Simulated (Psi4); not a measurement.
# NH3 (SMILES N): B3LYP/6-31G(d) (Cartesian functions)

Aim: the energy change on altering one bond length of NH3 at B3LYP/6-31G* (Cartesian functions), from 2 runs. 

The calculation is run with Psi4 1.11.

1 further run of the same task is left out (set aside as unsound or not needed).

**The experiment to reproduce.**

From NIST CCCBDB, for the gas: dipole moment 1.47 D.

How close the calculation comes is told below.

**1. The molecule**

NH3 has 4 atoms, charge 0, and is taken as a singlet. SMILES: `N`. The shape is that of a PBE0-D4/def2-TZVP optimisation.

Bond lengths: N1–H2 1.013 Å, N1–H3 1.013 Å, N1–H4 1.013 Å. Angles: H2–N1–H3 107.1°, H2–N1–H4 107.1°, H3–N1–H4 107.1°.

**2. A single-point energy at B3LYP/6-31G(d) (Cartesian functions)**

The input, h3n.xyz:

```xyz
4
H3N
N     -0.069910     0.249470     0.110930
H      0.490470    -0.301820     0.749180
H     -0.887480    -0.301940    -0.118910
H      0.466920     0.354280    -0.741200
```

The input, run_ase.py:

```python
import numpy as np
from ase.calculators.psi4 import Psi4
from ase.io import read

mol = read('h3n.xyz')
calc = Psi4(atoms=mol, method='b3lyp', basis='6-31G*', memory='2200MB', num_threads=1, charge=0, multiplicity=1, label='h3n')
calc.psi4.set_options({'puream': False, 'e_convergence': 1e-09, 'd_convergence': 1e-08, 'scf_type': 'pk', 'dft_radial_points': 99, 'dft_spherical_points': 590})
mol.calc = calc

print(f'energy: {mol.get_potential_energy():.6f} eV')
```

On the command line:

```
$ python run_ase.py
```

h3n.dat:

```text
[...]
  Running in c1 symmetry.
[...]
  Nuclear repulsion =   11.949539011427511
[...]
  Multiplicity = 1
[...]
  Nalpha       = 5
  Nbeta        = 5
[...]
    Number of basis functions: 21
[...]
   @RKS iter   1:   -56.34154881712568   -1.33379e-01   3.32824e-02 ADIIS/DIIS
[...]
   @RKS iter   8:   -56.54778974416181   -1.13687e-13   8.73577e-10 DIIS
[...]
    Orbital Energies [Eh]
    ---------------------
    Doubly Occupied:
       1A    -14.302728     2A     -0.845249     3A     -0.455380
       4A     -0.455376     5A     -0.248693
[...]
  @RKS Final Energy:   -56.54778974416181
   => Energetics <=
    Nuclear Repulsion Energy =             11.9495390114275111
    One-Electron Energy =                 -99.7056029294530646
    Two-Electron Energy =                  37.7123374302780690
    DFT Exchange-Correlation Energy =      -6.5040632564143328
    Empirical Dispersion Energy =           0.0000000000000000
    VV10 Nonlocal Energy =                  0.0000000000000000
    Total Energy =                        -56.5477897441618111
[...]
 Multipole Moments:
 ------------------------------------------------------------------------------------
     Multipole            Electronic (a.u.)      Nuclear  (a.u.)        Total (a.u.)
 ------------------------------------------------------------------------------------
 L = 1.  Multiply by 2.5417464519 to convert [e a0] to [Debye]
 Dipole X            :         -0.0355185            0.2156503            0.1801318
 Dipole Y            :          0.1267232           -0.7695439           -0.6428207
 Dipole Z            :          0.0563494           -0.3421840           -0.2858346
 Magnitude           :                                                    0.7262006
[...]
```

The script printed:

```text
energy: -1538.743736 eV
```

It took 9 s on 1 thread of Intel Xeon at 2.50GHz (Skylake/Cascade Lake), shared host; peak memory 0.37 GiB.

**3. The distorted shape: energy and gradient at B3LYP/6-31G(d) (Cartesian functions)**

The input, calc.py:

```python
import psi4

psi4.set_memory(2200000000)
psi4.set_num_threads(1)
psi4.core.set_output_file('h3n.out', False)

geom = psi4.geometry("""
0 1
N     -0.338349     0.197060     0.537033
H      0.222031    -0.354230     1.175283
H     -1.155919    -0.354350     0.307193
H      0.466920     0.354280    -0.741200
symmetry c1
no_reorient
no_com
""")

options = {'basis': '6-31G*', 'puream': False, 'e_convergence': 1e-09, 'd_convergence': 1e-08, 'scf_type': 'pk', 'dft_radial_points': 99, 'dft_spherical_points': 590}
psi4.set_options(options)

result, w = psi4.gradient("b3lyp", return_wfn=True)
psi4.oeprop(w, "MAYER_INDICES", "QUADRUPOLE", "WIBERG_LOWDIN_INDICES", title="B3LYP")
print('gradient / Eh bohr^-1')
print(result.np.round(6))
print(f'energy = {w.energy():.10f} Eh')
for k, v in sorted(psi4.core.scalar_variables().items()):
    print(f'{k:45s} {v:18.10f}')
```

On the command line:

```
$ python calc.py
```

h3n.out:

```text
[...]
  Running in c1 symmetry.
[...]
  Nuclear repulsion =   10.594475553557428
[...]
  Multiplicity = 1
[...]
  Nalpha       = 5
  Nbeta        = 5
[...]
    Number of basis functions: 21
[...]
   @RKS iter   1:   -56.20553935155766   -1.83131e-01   3.49531e-02 ADIIS/DIIS
[...]
   @RKS iter  10:   -56.46733980660872   -1.51203e-11   5.59079e-09 DIIS
[...]
    Orbital Energies [Eh]
    ---------------------
    Doubly Occupied:
       1A    -14.341406     2A     -0.819881     3A     -0.461748
       4A     -0.373698     5A     -0.252573
[...]
  @RKS Final Energy:   -56.46733980660872
   => Energetics <=
    Nuclear Repulsion Energy =             10.5944755535574284
    One-Electron Energy =                 -97.0281477022380727
    Two-Electron Energy =                  36.3571785842958803
    DFT Exchange-Correlation Energy =      -6.3908462422239554
    Empirical Dispersion Energy =           0.0000000000000000
    VV10 Nonlocal Energy =                  0.0000000000000000
    Total Energy =                        -56.4673398066087202
[...]
  -Total Gradient:
     Atom            X                  Y                   Z
    ------   -----------------  -----------------  -----------------
       1       -0.043588084583    -0.037478625017     0.069185366945
       2       -0.011281361090     0.008346738627     0.004994630556
       3        0.000367635986     0.008350185366     0.012333248434
       4        0.054501716353     0.020781760528    -0.086513097774
[...]
 Multipole Moments:
 ------------------------------------------------------------------------------------
     Multipole            Electronic (a.u.)      Nuclear  (a.u.)        Total (a.u.)
 ------------------------------------------------------------------------------------
 L = 1.  Multiply by 2.5417464519 to convert [e a0] to [Debye]
 Dipole X            :          5.4685709           -5.3581502            0.1104207
 Dipole Y            :         -2.6072881            1.9371960           -0.6700920
 Dipole Z            :         -8.6799010            8.5047257           -0.1751753
 Magnitude           :                                                    0.7013575
 L = 2.  Multiply by 1.3450342976 to convert [e a0^2] to [Debye ang]
 Quadrupole XX       :        -13.4873954            8.5877721           -4.8996233
 Quadrupole XY       :          0.7473970            0.1058638            0.8532609
[...]
```

The script printed:

```text
gradient / Eh bohr^-1
[[-0.043588 -0.037479  0.069185]
 [-0.011281  0.008347  0.004995]
 [ 0.000368  0.00835   0.012333]
 [ 0.054502  0.020782 -0.086513]]
energy = -56.4673398066 Eh
CURRENT ENERGY                                    -56.4673398066
CURRENT REFERENCE ENERGY                          -56.4673398066
DD SOLVATION ENERGY                                 0.0000000000
DFT FUNCTIONAL TOTAL ENERGY                       -56.4673398066
DFT TOTAL ENERGY                                  -56.4673398066
DFT VV10 ENERGY                                     0.0000000000
DFT XC ENERGY                                      -6.3908462422
GRID ELECTRONS ALPHA                                4.9999999949
GRID ELECTRONS BETA                                 4.9999999949
GRID ELECTRONS TOTAL                                9.9999999898
NUCLEAR REPULSION ENERGY                           10.5944755536
ONE-ELECTRON ENERGY                               -97.0281477022
PCM POLARIZATION ENERGY                             0.0000000000
PE ENERGY                                           0.0000000000
SCF ITERATION ENERGY                              -56.4673398066
SCF ITERATIONS                                     10.0000000000
SCF TOTAL ENERGY                                  -56.4673398066
TWO-ELECTRON ENERGY                                36.3571785843
XC GRID RADIAL POINTS                              99.0000000000
XC GRID SPHERICAL POINTS                          590.0000000000
XC GRID TOTAL POINTS                           225214.0000000000
```

It took 9.6 s on 1 thread of Intel Xeon at 2.50GHz (Skylake/Cascade Lake), shared host; peak memory 0.36 GiB.

**4. Summary of results**

At B3LYP/6-31G* (Cartesian functions):

| quantity | value |
| --- | --- |
| first shape: total energy | -56.54779 Eh |
| first shape: dipole moment | 1.85 D |
| first shape: HOMO energy | -6.77 eV |
| first shape: LUMO energy | 2.21 eV |
| first shape: HOMO–LUMO gap | 8.97 eV |
| distorted shape: total energy | -56.46734 Eh |
| distorted shape: dipole moment | 1.78 D |
| distorted shape: HOMO energy | -6.87 eV |
| distorted shape: LUMO energy | -0.76 eV |
| distorted shape: HOMO–LUMO gap | 6.12 eV |
| distorted shape: largest force on an atom | 5.365 eV/Å |
| energy change with the N1–H4 bond stretched from 1.013 to 1.519 Å | 2.189 eV |

In words: With the N1–H4 bond stretched from 1.013 to 1.519 Å the energy rises by 2.19 eV (50 kcal/mol). The first shape isn't relaxed at this level, so the change isn't measured from a minimum. The measured dipole moment is 1.47 D (NIST CCCBDB); the computed value is 0.38 D (26 %) too high.
